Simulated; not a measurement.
# SiNH5 (singlet): B3LYP, r2SCAN0, BHLYP over a scan of the distance N1–H4 along a hydrogen transfer, cc-pVDZ, part 3 of 3

Gaussian basis; cc-pVDZ, all electrons in the functionals. Earlier steps stand in the parts before.

### 20 BHLYP, 0.942 Å

in.yaml

```yaml
crystal:
  periodic: [false, false, false]
  atoms:
    - {symbol: N, position_ang: [-2.060729, 0.025300, -0.018825]}
    - {symbol: H, position_ang: [-2.358008, 0.993134, -0.018825]}
    - {symbol: H, position_ang: [-2.358008, -0.376999, 0.861435]}
    - {symbol: H, position_ang: [-1.118729, 0.025300, -0.018825]}
    - {symbol: Si, position_ang: [1.113271, 0.025300, -0.018825]}
    - {symbol: H, position_ang: [1.725452, -0.848984, 1.071187]}
    - {symbol: H, position_ang: [1.725452, -0.848984, -1.108837]}
basis:
  gaussian: {orbitals: cc-pVDZ}
magnetization: {spin_polarized: true, initial_magnetization: 0}
hamiltonian: {xc: {name: BHLYP}}
```

On the command line:

```
dft run in.yaml --threads 1 --pin off --events-out ev --progress --plain --max-ram 2393MiB
```

What it wrote (excerpt; [...] marks lines left out):

```text
Functional definition: BHLYP
  name "BHLYP"
  cite "Becke, J. Chem. Phys. 98, 1372 (1993) doi:10.1063/1.464304"
  cite "Becke, Phys. Rev. A 38, 3098 (1988) doi:10.1103/PhysRevA.38.3098"
  cite "Lee, Yang & Parr, Phys. Rev. B 37, 785 (1988) doi:10.1103/PhysRevB.37.785"
[...]
534 factors; integrals over basis functions are off by at most 1.3e-3 eV
[...]
mean field -9445.38589506 eV, -347.1115293308 hartree, gradient 7.3e-6 eV, S^2 0.000000; 1 other end points of the search recorded, 0 dependent functions left out
reference -9445.38606022 eV, -347.1115354006 hartree; 13, 13 occupied and 44, 44 virtual orbitals, 534 factors
Total energy: -9445.38606022 eV, -347.1115354006 hartree
```

Run time: 1.4 s. Hardware: 1 thread of Intel Xeon 6975P-C, shared host.

From the report: ⟨S²⟩ of the determinant 0.000 (pure singlet: 0.00).

### 21 BHLYP, 1.012 Å

in.yaml

```yaml
crystal:
  periodic: [false, false, false]
  atoms:
    - {symbol: N, position_ang: [-2.062236, 0.025300, -0.018825]}
    - {symbol: H, position_ang: [-2.359515, 0.993134, -0.018825]}
    - {symbol: H, position_ang: [-2.359515, -0.376999, 0.861435]}
    - {symbol: H, position_ang: [-1.049775, 0.025300, -0.018825]}
    - {symbol: Si, position_ang: [1.111764, 0.025300, -0.018825]}
    - {symbol: H, position_ang: [1.723945, -0.848984, 1.071187]}
    - {symbol: H, position_ang: [1.723945, -0.848984, -1.108837]}
basis:
  gaussian: {orbitals: cc-pVDZ}
magnetization: {spin_polarized: true, initial_magnetization: 0}
hamiltonian: {xc: {name: BHLYP}}
```

The command is unchanged.

What it wrote (excerpt; [...] marks lines left out):

```text
Functional definition: BHLYP
  name "BHLYP"
  cite "Becke, J. Chem. Phys. 98, 1372 (1993) doi:10.1063/1.464304"
  cite "Becke, Phys. Rev. A 38, 3098 (1988) doi:10.1103/PhysRevA.38.3098"
  cite "Lee, Yang & Parr, Phys. Rev. B 37, 785 (1988) doi:10.1103/PhysRevB.37.785"
[...]
535 factors; integrals over basis functions are off by at most 1.3e-3 eV
[...]
mean field -9445.49776270 eV, -347.1156403908 hartree, gradient 5.0e-6 eV, S^2 0.000000; 1 other end points of the search recorded, 0 dependent functions left out
reference -9445.49792791 eV, -347.1156464624 hartree; 13, 13 occupied and 44, 44 virtual orbitals, 535 factors
Total energy: -9445.49792791 eV, -347.1156464624 hartree
```

Wall time 1.3 s (1 thread of Intel Xeon 6975P-C, shared host).

From the report: ⟨S²⟩ of the determinant 0.000 (pure singlet: 0.00).

### 22 BHLYP, 1.116 Å

in.yaml

```yaml
crystal:
  periodic: [false, false, false]
  atoms:
    - {symbol: N, position_ang: [-2.064450, 0.025300, -0.018825]}
    - {symbol: H, position_ang: [-2.361730, 0.993134, -0.018825]}
    - {symbol: H, position_ang: [-2.361729, -0.376999, 0.861435]}
    - {symbol: H, position_ang: [-0.948450, 0.025300, -0.018825]}
    - {symbol: Si, position_ang: [1.109550, 0.025300, -0.018825]}
    - {symbol: H, position_ang: [1.721730, -0.848984, 1.071187]}
    - {symbol: H, position_ang: [1.721730, -0.848984, -1.108837]}
basis:
  gaussian: {orbitals: cc-pVDZ}
magnetization: {spin_polarized: true, initial_magnetization: 0}
hamiltonian: {xc: {name: BHLYP}}
```

The command is unchanged.

What it wrote (excerpt; [...] marks lines left out):

```text
Functional definition: BHLYP
  name "BHLYP"
  cite "Becke, J. Chem. Phys. 98, 1372 (1993) doi:10.1063/1.464304"
  cite "Becke, Phys. Rev. A 38, 3098 (1988) doi:10.1103/PhysRevA.38.3098"
  cite "Lee, Yang & Parr, Phys. Rev. B 37, 785 (1988) doi:10.1103/PhysRevB.37.785"
[...]
536 factors; integrals over basis functions are off by at most 1.3e-3 eV
[...]
mean field -9445.27922023 eV, -347.1076091034 hartree, gradient 8.4e-7 eV, S^2 0.000000; 1 other end points of the search recorded, 0 dependent functions left out
reference -9445.27938547 eV, -347.1076151756 hartree; 13, 13 occupied and 44, 44 virtual orbitals, 536 factors
Total energy: -9445.27938547 eV, -347.1076151756 hartree
```

Wall time 1.4 s (1 thread of Intel Xeon 6975P-C, shared host).

From the report: ⟨S²⟩ of the determinant 0.000 (pure singlet: 0.00).

From 1.012 Å: +0.219 eV.

### 23 BHLYP, 1.219 Å

in.yaml

```yaml
crystal:
  periodic: [false, false, false]
  atoms:
    - {symbol: N, position_ang: [-2.066653, 0.025300, -0.018825]}
    - {symbol: H, position_ang: [-2.363932, 0.993134, -0.018825]}
    - {symbol: H, position_ang: [-2.363932, -0.376999, 0.861435]}
    - {symbol: H, position_ang: [-0.847653, 0.025300, -0.018825]}
    - {symbol: Si, position_ang: [1.107347, 0.025300, -0.018825]}
    - {symbol: H, position_ang: [1.719528, -0.848984, 1.071187]}
    - {symbol: H, position_ang: [1.719528, -0.848984, -1.108837]}
basis:
  gaussian: {orbitals: cc-pVDZ}
magnetization: {spin_polarized: true, initial_magnetization: 0}
hamiltonian: {xc: {name: BHLYP}}
```

Launched as before.

What it wrote (excerpt; [...] marks lines left out):

```text
Functional definition: BHLYP
  name "BHLYP"
  cite "Becke, J. Chem. Phys. 98, 1372 (1993) doi:10.1063/1.464304"
  cite "Becke, Phys. Rev. A 38, 3098 (1988) doi:10.1103/PhysRevA.38.3098"
  cite "Lee, Yang & Parr, Phys. Rev. B 37, 785 (1988) doi:10.1103/PhysRevB.37.785"
[...]
537 factors; integrals over basis functions are off by at most 1.3e-3 eV
[...]
mean field -9444.83566775 eV, -347.0913088502 hartree, gradient 4.8e-6 eV, S^2 0.040975; 3 other end points of the search recorded, 0 dependent functions left out
reference -9444.83583302 eV, -347.0913149237 hartree; 13, 13 occupied and 44, 44 virtual orbitals, 537 factors
Total energy: -9444.83583302 eV, -347.0913149237 hartree
```

It took 2.5 s on 1 thread of Intel Xeon 6975P-C, shared host.

From the report: ⟨S²⟩ of the determinant 0.041 (pure singlet: 0.00).

From 1.012 Å: +0.662 eV.

### 24 BHLYP, 1.322 Å

in.yaml

```yaml
crystal:
  periodic: [false, false, false]
  atoms:
    - {symbol: N, position_ang: [-2.068855, 0.025300, -0.018825]}
    - {symbol: H, position_ang: [-2.366135, 0.993134, -0.018825]}
    - {symbol: H, position_ang: [-2.366134, -0.376999, 0.861435]}
    - {symbol: H, position_ang: [-0.746855, 0.025300, -0.018825]}
    - {symbol: Si, position_ang: [1.105145, 0.025300, -0.018825]}
    - {symbol: H, position_ang: [1.717325, -0.848984, 1.071187]}
    - {symbol: H, position_ang: [1.717325, -0.848984, -1.108837]}
basis:
  gaussian: {orbitals: cc-pVDZ}
magnetization: {spin_polarized: true, initial_magnetization: 0}
hamiltonian: {xc: {name: BHLYP}}
```

Launched as before.

What it wrote (excerpt; [...] marks lines left out):

```text
Functional definition: BHLYP
  name "BHLYP"
  cite "Becke, J. Chem. Phys. 98, 1372 (1993) doi:10.1063/1.464304"
  cite "Becke, Phys. Rev. A 38, 3098 (1988) doi:10.1103/PhysRevA.38.3098"
  cite "Lee, Yang & Parr, Phys. Rev. B 37, 785 (1988) doi:10.1103/PhysRevB.37.785"
[...]
537 factors; integrals over basis functions are off by at most 1.4e-3 eV
[...]
mean field -9444.35577937 eV, -347.0736732775 hartree, gradient 2.2e-5 eV, S^2 0.309334; 4 other end points of the search recorded, 0 dependent functions left out
reference -9444.35594441 eV, -347.0736793428 hartree; 13, 13 occupied and 44, 44 virtual orbitals, 537 factors
Total energy: -9444.35594441 eV, -347.0736793428 hartree
```

Wall time 1.9 s (1 thread of Intel Xeon 6975P-C, shared host).

From the report: ⟨S²⟩ of the determinant 0.309 (pure singlet: 0.00).

From 1.012 Å: +1.142 eV.

### 25 BHLYP, 1.425 Å

in.yaml

```yaml
crystal:
  periodic: [false, false, false]
  atoms:
    - {symbol: N, position_ang: [-2.071058, 0.025300, -0.018825]}
    - {symbol: H, position_ang: [-2.368338, 0.993134, -0.018825]}
    - {symbol: H, position_ang: [-2.368337, -0.376999, 0.861435]}
    - {symbol: H, position_ang: [-0.646058, 0.025300, -0.018825]}
    - {symbol: Si, position_ang: [1.102942, 0.025300, -0.018825]}
    - {symbol: H, position_ang: [1.715122, -0.848984, 1.071187]}
    - {symbol: H, position_ang: [1.715122, -0.848984, -1.108837]}
basis:
  gaussian: {orbitals: cc-pVDZ}
magnetization: {spin_polarized: true, initial_magnetization: 0}
hamiltonian: {xc: {name: BHLYP}}
```

The command is unchanged.

What it wrote (excerpt; [...] marks lines left out):

```text
Functional definition: BHLYP
  name "BHLYP"
  cite "Becke, J. Chem. Phys. 98, 1372 (1993) doi:10.1063/1.464304"
  cite "Becke, Phys. Rev. A 38, 3098 (1988) doi:10.1103/PhysRevA.38.3098"
  cite "Lee, Yang & Parr, Phys. Rev. B 37, 785 (1988) doi:10.1103/PhysRevB.37.785"
[...]
536 factors; integrals over basis functions are off by at most 1.4e-3 eV
[...]
mean field -9444.02461251 eV, -347.0615031201 hartree, gradient 1.3e-5 eV, S^2 0.620462; 3 other end points of the search recorded, 0 dependent functions left out
reference -9444.02477758 eV, -347.0615091860 hartree; 13, 13 occupied and 44, 44 virtual orbitals, 536 factors
Total energy: -9444.02477758 eV, -347.0615091860 hartree
```

Wall time 2.2 s (1 thread of Intel Xeon 6975P-C, shared host).

From the report: ⟨S²⟩ of the determinant 0.620 (pure singlet: 0.00). The determinant is far from a pure spin state, so its energy mixes those of several spin states (harmless only where they are near-degenerate, as at dissociation).

From 1.012 Å: +1.473 eV.

### 26 BHLYP, 1.528 Å

in.yaml

```yaml
crystal:
  periodic: [false, false, false]
  atoms:
    - {symbol: N, position_ang: [-2.073261, 0.025300, -0.018825]}
    - {symbol: H, position_ang: [-2.370540, 0.993134, -0.018825]}
    - {symbol: H, position_ang: [-2.370540, -0.376999, 0.861435]}
    - {symbol: H, position_ang: [-0.545261, 0.025300, -0.018825]}
    - {symbol: Si, position_ang: [1.100739, 0.025300, -0.018825]}
    - {symbol: H, position_ang: [1.712920, -0.848984, 1.071187]}
    - {symbol: H, position_ang: [1.712920, -0.848984, -1.108837]}
basis:
  gaussian: {orbitals: cc-pVDZ}
magnetization: {spin_polarized: true, initial_magnetization: 0}
hamiltonian: {xc: {name: BHLYP}}
```

The command is unchanged.

What it wrote (excerpt; [...] marks lines left out):

```text
Functional definition: BHLYP
  name "BHLYP"
  cite "Becke, J. Chem. Phys. 98, 1372 (1993) doi:10.1063/1.464304"
  cite "Becke, Phys. Rev. A 38, 3098 (1988) doi:10.1103/PhysRevA.38.3098"
  cite "Lee, Yang & Parr, Phys. Rev. B 37, 785 (1988) doi:10.1103/PhysRevB.37.785"
[...]
538 factors; integrals over basis functions are off by at most 1.4e-3 eV
[...]
mean field -9443.90057275 eV, -347.0569447428 hartree, gradient 1.9e-5 eV, S^2 0.813592; 3 other end points of the search recorded, 0 dependent functions left out
reference -9443.90073756 eV, -347.0569507996 hartree; 13, 13 occupied and 44, 44 virtual orbitals, 538 factors
Total energy: -9443.90073756 eV, -347.0569507996 hartree
```

Wall time 2 s (1 thread of Intel Xeon 6975P-C, shared host).

From the report: ⟨S²⟩ of the determinant 0.814 (pure singlet: 0.00). The determinant is far from a pure spin state, so its energy mixes those of several spin states (harmless only where they are near-degenerate, as at dissociation).

From 1.012 Å: +1.597 eV.

### 27 BHLYP, 1.631 Å

in.yaml

```yaml
crystal:
  periodic: [false, false, false]
  atoms:
    - {symbol: N, position_ang: [-2.075463, 0.025300, -0.018825]}
    - {symbol: H, position_ang: [-2.372743, 0.993134, -0.018825]}
    - {symbol: H, position_ang: [-2.372742, -0.376999, 0.861435]}
    - {symbol: H, position_ang: [-0.444463, 0.025300, -0.018825]}
    - {symbol: Si, position_ang: [1.098537, 0.025300, -0.018825]}
    - {symbol: H, position_ang: [1.710717, -0.848984, 1.071187]}
    - {symbol: H, position_ang: [1.710717, -0.848984, -1.108837]}
basis:
  gaussian: {orbitals: cc-pVDZ}
magnetization: {spin_polarized: true, initial_magnetization: 0}
hamiltonian: {xc: {name: BHLYP}}
```

The command is unchanged.

What it wrote (excerpt; [...] marks lines left out):

```text
Functional definition: BHLYP
  name "BHLYP"
  cite "Becke, J. Chem. Phys. 98, 1372 (1993) doi:10.1063/1.464304"
  cite "Becke, Phys. Rev. A 38, 3098 (1988) doi:10.1103/PhysRevA.38.3098"
  cite "Lee, Yang & Parr, Phys. Rev. B 37, 785 (1988) doi:10.1103/PhysRevB.37.785"
[...]
537 factors; integrals over basis functions are off by at most 1.3e-3 eV
[...]
mean field -9443.88187161 eV, -347.0562574885 hartree, gradient 8.8e-6 eV, S^2 0.906350; 3 other end points of the search recorded, 0 dependent functions left out
reference -9443.88203609 eV, -347.0562635333 hartree; 13, 13 occupied and 44, 44 virtual orbitals, 537 factors
Total energy: -9443.88203609 eV, -347.0562635333 hartree
```

It took 2.1 s on 1 thread of Intel Xeon 6975P-C, shared host.

From the report: ⟨S²⟩ of the determinant 0.906 (pure singlet: 0.00). The determinant is far from a pure spin state, so its energy mixes those of several spin states (harmless only where they are near-degenerate, as at dissociation).

From 1.012 Å: +1.616 eV.

### 28 BHLYP, 1.734 Å

in.yaml

```yaml
crystal:
  periodic: [false, false, false]
  atoms:
    - {symbol: N, position_ang: [-2.077666, 0.025300, -0.018825]}
    - {symbol: H, position_ang: [-2.374946, 0.993134, -0.018825]}
    - {symbol: H, position_ang: [-2.374945, -0.376999, 0.861435]}
    - {symbol: H, position_ang: [-0.343666, 0.025300, -0.018825]}
    - {symbol: Si, position_ang: [1.096334, 0.025300, -0.018825]}
    - {symbol: H, position_ang: [1.708514, -0.848984, 1.071187]}
    - {symbol: H, position_ang: [1.708514, -0.848984, -1.108837]}
basis:
  gaussian: {orbitals: cc-pVDZ}
magnetization: {spin_polarized: true, initial_magnetization: 0}
hamiltonian: {xc: {name: BHLYP}}
```

Launched as before.

What it wrote (excerpt; [...] marks lines left out):

```text
Functional definition: BHLYP
  name "BHLYP"
  cite "Becke, J. Chem. Phys. 98, 1372 (1993) doi:10.1063/1.464304"
  cite "Becke, Phys. Rev. A 38, 3098 (1988) doi:10.1103/PhysRevA.38.3098"
  cite "Lee, Yang & Parr, Phys. Rev. B 37, 785 (1988) doi:10.1103/PhysRevB.37.785"
[...]
534 factors; integrals over basis functions are off by at most 1.5e-3 eV
[...]
mean field -9443.82506328 eV, -347.0541698212 hartree, gradient 2.1e-5 eV, S^2 0.950796; 3 other end points of the search recorded, 0 dependent functions left out
reference -9443.82522758 eV, -347.0541758588 hartree; 13, 13 occupied and 44, 44 virtual orbitals, 534 factors
Total energy: -9443.82522758 eV, -347.0541758588 hartree
```

It took 2.3 s on 1 thread of Intel Xeon 6975P-C, shared host.

From the report: ⟨S²⟩ of the determinant 0.951 (pure singlet: 0.00). The determinant is far from a pure spin state, so its energy mixes those of several spin states (harmless only where they are near-degenerate, as at dissociation).

From 1.012 Å: +1.673 eV.

### 29 Against the wave-function levels

No level is safe as a reference over these points; UCCSD(T) serves as a yardstick only. It comes from earlier runs at the same points. Energies in eV, counted from 1.012 Å; blanks weren't run or aren't comparable.

| level | 0.942 Å | 1.012 Å | 1.116 Å | 1.219 Å | 1.322 Å | 1.425 Å | 1.528 Å | 1.631 Å | 1.734 Å |
| --- | --- | --- | --- | --- | --- | --- | --- | --- | --- |
| UCCSD(T) | 0.134 | 0.000 | 0.185 | 0.603 | 1.104 | 1.543 | 1.757 | 1.806 | 1.867 |
| B3LYP | 0.155 | 0.000 | 0.143 | 0.499 | 0.918 | 1.268 | 1.479 | 1.600 | 1.746 |
| r2SCAN0 | 0.139 | 0.000 | 0.168 | 0.541 | 0.937 | 1.216 | 1.340 | 1.388 | 1.481 |
| BHLYP | 0.112 | 0.000 | 0.219 | 0.662 | 1.142 | 1.473 | 1.597 | 1.616 | 1.673 |

Largest miss and mean time a point (UCCSD(T) took 7.7 s a point; shared hosts):

| level | largest miss (eV) | where | time a point |
| --- | --- | --- | --- |
| B3LYP | -0.278 | 1.528 Å | 2.1 s |
| r2SCAN0 | -0.418 | 1.631 Å | 4 s |
| BHLYP | -0.194 | 1.734 Å | 1.9 s |

### 30 Outcome

The summary covers parts 1 to 3.

```
                  quantity                value
span of the UCCSD(T) curve             1.867 eV
       largest miss, B3LYP  -0.278 eV (1.528 Å)
     largest miss, r2SCAN0  -0.418 eV (1.631 Å)
       largest miss, BHLYP  -0.194 eV (1.734 Å)
```

Of the functionals, BHLYP keep the smallest largest miss at the points compared (at most 0.194 eV) and r2SCAN0 strays most (0.418 eV, at 1.631 Å). B3LYP, r2SCAN0, BHLYP clearly break the spin symmetry at some points (⟨S²⟩ up to 0.95 above the pure value), so energy there is bought with a mixed spin. Functionals and the yardstick converge differently with the basis, so part of each miss in cc-pVDZ is the basis. The yardstick itself may be off where one determinant is a poor start.
